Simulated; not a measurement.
**BNH₄ (singlet): correlated methods under varied settings**

Aim: run BNH₄ (singlet) at one geometry under a spread of methods and options, and see what each costs and gives.

Program: an electronic-structure code, Gaussian basis. Level of theory: the settings change from run to run. These are calculated values, not measurements.

10 further runs of the same task are left out: 1 for a known fault of the program, 2 that didn't finish, 7 set aside as unsound or not needed.

## 1. What is computed

The geometry is a PBE0/def2-TZVP stationary point (not a proven minimum).

6 atoms, charge 0, spin multiplicity 1.

Atoms are counted from 1 here; the program's logs count them from 0.

Bond lengths: B1–N2 1.385 Å, B1–H3 1.197 Å, B1–H4 1.197 Å, N2–H5 1.006 Å, N2–H6 1.006 Å. Angles: N2–B1–H3 119.0°, N2–B1–H4 119.0°, H3–B1–H4 122.0°, B1–N2–H5 123.2°, B1–N2–H6 123.2°, H5–N2–H6 113.5°.

## 2. HF/cc-pVDZ

The input, in.yaml:

```yaml
crystal:
  periodic: [false, false, false]
  atoms:
    - {symbol: B, position_ang: [0.000000, 0.000000, 0.767155]}
    - {symbol: N, position_ang: [0.000000, 0.000000, -0.617815]}
    - {symbol: H, position_ang: [0.000000, 1.046904, 1.347570]}
    - {symbol: H, position_ang: [0.000000, -1.046904, 1.347570]}
    - {symbol: H, position_ang: [0.000000, 0.841351, -1.169074]}
    - {symbol: H, position_ang: [0.000000, -0.841351, -1.169074]}
basis:
  gaussian: {orbitals: cc-pVDZ}
magnetization: {spin_polarized: false}
hamiltonian: {xc: hf}
output: {orbitals: {seedname: orbitals}}
```

Command:

```
$ dft run in.yaml --threads 1 --pin off --events-out ev --progress --plain --max-ram 2176MiB
```

The program printed:

```text
Functional definition: HF
  name "HF"
  cite "Fock, Z. Phys. 61, 126 (1930) doi:10.1007/BF01340294"
  parent pbe
  exchange = exact_x
  correlation = 0
439 factors; integrals over basis functions are off by at most 1.3e-3 eV
mean field evaluation 1: about -2216.0706 eV, gradient 2.6e1 eV
mean field evaluation 2: about -2216.0705 eV, gradient 2.6e1 eV
mean field evaluation 4: about -2217.6910 eV, gradient 2.4e0 eV
mean field evaluation 8: about -2217.7087 eV, gradient 2.7e-5 eV
mean field -2217.70865719 eV, -81.4992899347 hartree, gradient 3.9e-5 eV, S^2 0.000000; 0 other end points of the search recorded, 0 dependent functions left out
reference -2217.70865719 eV, -81.4992899347 hartree; 8, 8 occupied and 40, 40 virtual orbitals, 439 factors
Total energy: -2217.70865719 eV, -81.4992899347 hartree
```

Wall time 0.18 s (1 thread of Arm Neoverse V1, shared host).

## 3. BCCD(T) on RHF/cc-pVDZ

Edit in.yaml of step 2 so:

```diff
@@ -12,3 +12,4 @@
 magnetization: {spin_polarized: false}
-hamiltonian: {xc: hf}
-output: {orbitals: {seedname: orbitals}}
+hamiltonian: {pseudopotentials: {relativity: scalar}}
+correlation: {method: bccd_t, electrons: outside_noble_gas}
+scf: {lower_state_search: full}
```

Same command.

The program printed:

```text
Functional definition: HF
  name "HF"
  cite "Fock, Z. Phys. 61, 126 (1930) doi:10.1007/BF01340294"
  parent pbe
  exchange = exact_x
  correlation = 0
439 factors; integrals over basis functions are off by at most 1.3e-3 eV
mean field evaluation 1: about -2216.9881 eV, gradient 2.6e1 eV
mean field evaluation 2: about -2216.9880 eV, gradient 2.6e1 eV
mean field evaluation 4: about -2218.6093 eV, gradient 2.4e0 eV
mean field evaluation 8: about -2218.6269 eV, gradient 1.6e-5 eV
mean field evaluation 16: about -2218.6270 eV, gradient 6.2e-2 eV
mean field -2218.62694038 eV, -81.5330362196 hartree, gradient 1.8e-6 eV, S^2 0.000000; 0 other end points of the search recorded, 0 dependent functions left out
2 core orbitals not correlated: weight in the atoms' cores, before any rotation towards them, 1.000 or more for the frozen orbitals, at most 0.000 for the correlated occupied ones
reference -2218.62694038 eV, -81.5330362196 hartree; 6, 6 occupied and 40, 40 virtual orbitals, 439 factors
second order -7.20804627 eV of doubles, -0.00000000 eV of singles
cycle   1  -7.71509956 eV  change   -5.1e-1 eV  update   6.3e-2
cycle   2  -7.92573955 eV  change   -2.1e-1 eV  update   1.9e-2
cycle   3  -7.96929627 eV  change   -4.4e-2 eV  update   1.1e-2
cycle   4  -7.96385194 eV  change    5.4e-3 eV  update   3.7e-3
cycle   5  -7.96224862 eV  change    1.6e-3 eV  update   1.5e-3
cycle   6  -7.96195755 eV  change    2.9e-4 eV  update   3.9e-4
cycle   7  -7.96180905 eV  change    1.5e-4 eV  update   7.9e-5
cycle   8  -7.96177693 eV  change    3.2e-5 eV  update   2.3e-5
cycle   9  -7.96177267 eV  change    4.3e-6 eV  update   4.9e-6
perturbative correction -0.20706811 eV, -0.0076096129 hartree
Total energy: -2226.79578116 eV, -81.8332355813 hartree
Relativity: scalar
```

Wall time 0.63 s (1 thread of Arm Neoverse V1, shared host).

From the report: correlation -8.1688 eV; largest double amplitude 0.06.

## 4. NEVPT2(4,6)/6-31G

Edit in.yaml of step 3 so:

```diff
@@ -10,6 +10,4 @@
 basis:
-  gaussian: {orbitals: cc-pVDZ}
-magnetization: {spin_polarized: false}
-hamiltonian: {pseudopotentials: {relativity: scalar}}
-correlation: {method: bccd_t, electrons: outside_noble_gas}
-scf: {lower_state_search: full}
+  gaussian: {orbitals: 6-31G}
+correlation: {method: sc_nevpt2, electrons: outside_noble_gas, active_space: {window: {electrons: 4, orbitals: 6}}}
+scf: {lower_state_search: light}
```

Same command.

The program printed:

```text
Functional definition: HF
  name "HF"
  cite "Fock, Z. Phys. 61, 126 (1930) doi:10.1007/BF01340294"
  parent pbe
  exchange = exact_x
  correlation = 0
386 factors; integrals over basis functions are off by at most 2.6e-4 eV
mean field evaluation 1: about -2215.3049 eV, gradient 2.4e1 eV
mean field evaluation 2: about -2215.3022 eV, gradient 2.4e1 eV
mean field evaluation 4: about -2216.6895 eV, gradient 2.1e0 eV
mean field evaluation 8: about -2216.7022 eV, gradient 1.2e-4 eV
mean field -2216.70218995 eV, -81.4623029461 hartree, gradient 1.2e-6 eV, S^2 0.000000; 0 other end points of the search recorded, 0 dependent functions left out
reference -2216.70218995 eV, -81.4623029461 hartree; 8, 8 occupied and 18, 18 virtual orbitals, 386 factors
state -2217.98361254 eV, -81.5093943574 hartree
state -2217.98361254 eV, -81.5093943574 hartree; corrected -2221.17504060 eV, -81.6266771756 hartree
state -2217.66631757 eV, -81.4977339825 hartree
state -2217.66631757 eV, -81.4977339825 hartree; corrected -2221.40622961 eV, -81.6351732149 hartree
state -2217.66631757 eV, -81.4977339825 hartree; corrected -2221.40622961 eV, -81.6351732149 hartree
the orbitals are reached from a further start. From the first start the search ends at -2217.98360773 eV, -81.5093941807 hartree
WARN: the results are in doubt because another end's mean lies 0.317 eV lower, and its corrected mean 0.231 eV higher
Total energy: -2221.40622961 eV, -81.6351732149 hartree
In doubt: another end's mean lies 0.317 eV lower, and its corrected mean 0.231 eV higher
```

It took 1.5 s on 1 thread of Arm Neoverse V1, shared host.

From the report: 225 determinants; active occupations 1.98, 1.97, 0.02, 0.02, 0.00, 0.00. Mind the lines of doubt at the end of the log.

## 5. CCSD(T) on UHF/def2-mTZVP

Edit in.yaml of step 4 so:

```diff
@@ -10,4 +10,6 @@
 basis:
-  gaussian: {orbitals: 6-31G}
-correlation: {method: sc_nevpt2, electrons: outside_noble_gas, active_space: {window: {electrons: 4, orbitals: 6}}}
-scf: {lower_state_search: light}
+  gaussian: {orbitals: def2-mTZVP}
+magnetization: {spin_polarized: true, initial_magnetization: 0}
+hamiltonian: {pseudopotentials: {relativity: none}}
+correlation: {method: ccsd_t, electrons: outside_noble_gas}
+scf: {lower_state_search: off}
```

Launched as before.

The program printed:

```text
Functional definition: HF
  name "HF"
  cite "Fock, Z. Phys. 61, 126 (1930) doi:10.1007/BF01340294"
  parent pbe
  exchange = exact_x
  correlation = 0
these checks for a lower state are left out or cut short: stability, starts, cluster_reference, orbital_swaps, neighbouring_geometries, increment
476 factors; integrals over basis functions are off by at most 1.2e-3 eV
mean field evaluation 1: about -2216.0728 eV, gradient 2.2e1 eV
mean field evaluation 2: about -2216.0730 eV, gradient 2.2e1 eV
mean field evaluation 4: about -2218.1470 eV, gradient 1.7e0 eV
mean field evaluation 8: about -2218.1667 eV, gradient 4.2e-4 eV
mean field -2218.16670280 eV, -81.5161228005 hartree, gradient 1.4e-6 eV, S^2 0.000000; 0 other end points of the search recorded, 0 dependent functions left out
2 core orbitals not correlated: weight in the atoms' cores, before any rotation towards them, 1.000 or more for the frozen orbitals, at most 0.000 for the correlated occupied ones
reference -2218.16670280 eV, -81.5161228005 hartree; 6, 6 occupied and 42, 42 virtual orbitals, 476 factors
second order -6.90433295 eV of doubles, -0.00000000 eV of singles
cycle   1  -7.25538459 eV  change   -3.5e-1 eV  update   6.3e-2
cycle   2  -7.48566288 eV  change   -2.3e-1 eV  update   2.0e-2
cycle   3  -7.53037689 eV  change   -4.5e-2 eV  update   1.0e-2
cycle   4  -7.52729202 eV  change    3.1e-3 eV  update   3.4e-3
cycle   5  -7.52755110 eV  change   -2.6e-4 eV  update   1.3e-3
cycle   6  -7.52717979 eV  change    3.7e-4 eV  update   2.9e-4
cycle   7  -7.52715792 eV  change    2.2e-5 eV  update   6.4e-5
cycle   8  -7.52715231 eV  change    5.6e-6 eV  update   1.7e-5
cycle   9  -7.52714716 eV  change    5.1e-6 eV  update   4.2e-6
perturbative correction -0.21763189 eV, -0.0079978245 hartree
Total energy: -2225.91148185 eV, -81.8007381811 hartree
Checks for a lower state left out: stability, starts, cluster_reference, orbital_swaps, neighbouring_geometries, increment
```

Run time: 1.3 s. Hardware: 1 thread of Arm Neoverse V1, shared host.

From the report: ⟨S²⟩ of the determinant 0.000 (pure singlet: 0.00); correlation -7.7448 eV; T1 0.014; largest double amplitude 0.04.

## 6. BCCD on UHF/def2-SVP

Edit in.yaml of step 5 so:

```diff
@@ -10,6 +10,4 @@
 basis:
-  gaussian: {orbitals: def2-mTZVP}
+  gaussian: {orbitals: def2-SVP, point_charges: [{charge: -1.00, position_ang: [2.670, 0.398, -0.515]}]}
 magnetization: {spin_polarized: true, initial_magnetization: 0}
-hamiltonian: {pseudopotentials: {relativity: none}}
-correlation: {method: ccsd_t, electrons: outside_noble_gas}
-scf: {lower_state_search: off}
+correlation: {method: bccd, electrons: valence}
```

Same command.

The program printed:

```text
Functional definition: HF
  name "HF"
  cite "Fock, Z. Phys. 61, 126 (1930) doi:10.1007/BF01340294"
  parent pbe
  exchange = exact_x
  correlation = 0
492 factors; integrals over basis functions are off by at most 1.5e-3 eV
mean field evaluation 1: about -2214.4382 eV, gradient 1.8e1 eV
mean field evaluation 2: about -2214.4385 eV, gradient 1.8e1 eV
mean field evaluation 4: about -2216.0004 eV, gradient 1.7e0 eV
mean field evaluation 8: about -2216.0188 eV, gradient 2.1e-5 eV
mean field evaluation 16: about -2216.0184 eV, gradient 4.7e-2 eV
mean field -2216.01882139 eV, -81.4371896147 hartree, gradient 7.7e-7 eV, S^2 0.000000; 0 other end points of the search recorded, 0 dependent functions left out
2 core orbitals not correlated: weight in the atoms' cores, before any rotation towards them, 1.000 or more for the frozen orbitals, at most 0.000 for the correlated occupied ones
reference -2216.01882139 eV, -81.4371896147 hartree; 6, 6 occupied and 40, 40 virtual orbitals, 492 factors
second order -7.24975969 eV of doubles, -0.00000000 eV of singles
cycle   1  -7.73995438 eV  change   -4.9e-1 eV  update   6.5e-2
cycle   2  -7.94945469 eV  change   -2.1e-1 eV  update   2.0e-2
cycle   3  -7.99688512 eV  change   -4.7e-2 eV  update   1.2e-2
cycle   4  -7.99168727 eV  change    5.2e-3 eV  update   4.1e-3
cycle   5  -7.98942823 eV  change    2.3e-3 eV  update   1.8e-3
cycle   6  -7.98894484 eV  change    4.8e-4 eV  update   4.4e-4
cycle   7  -7.98884120 eV  change    1.0e-4 eV  update   9.1e-5
cycle   8  -7.98881480 eV  change    2.6e-5 eV  update   2.6e-5
cycle   9  -7.98881001 eV  change    4.8e-6 eV  update   5.9e-6
Total energy: -2224.00763140 eV, -81.7307729676 hartree
```

Wall time 1.3 s (1 thread of Arm Neoverse V1, shared host).

From the report: ⟨S²⟩ of the determinant 0.000 (pure singlet: 0.00); correlation -7.9888 eV; largest double amplitude 0.06.

## 7. The runs in one table

Where basis and cores are those of an earlier RCCSDT(Q)/cc-pVDZ run (-2225.9063 eV), and the state is the same kind, the miss against it is given. † marks a result that the program doubts.

```csv
level,correlated,functions,energy (eV),from RCCSDT(Q) (meV),time
HF/cc-pVDZ,,48,-2217.7087,8197.7,0.18 s
BCCD(T) on RHF/cc-pVDZ (relativity set),outside noble gas,48,-2226.7958,,0.63 s
"NEVPT2(4,6)/6-31G †",outside noble gas,26,-2221.4062,,1.5 s
CCSD(T) on UHF/def2-mTZVP,outside noble gas,50,-2225.9115,,1.3 s
BCCD on UHF/def2-SVP (beside a point charge),valence,48,-2224.0076,,1.3 s
```

## 8. Summary of results

| quantity | value |
| --- | --- |
| runs | 5 |
| quickest | HF/cc-pVDZ, 0.18 s |
| slowest | NEVPT2(4,6)/6-31G †, 1.5 s |

In words: Total energies in different bases, with other cores or another treatment of relativity can't be set against each other. NEVPT2(4,6)/6-31G † took 8 times as long as HF/cc-pVDZ; the jobs differ in more than the method. Hartree-Fock, CASSCF and CASCI lack dynamic correlation by design.
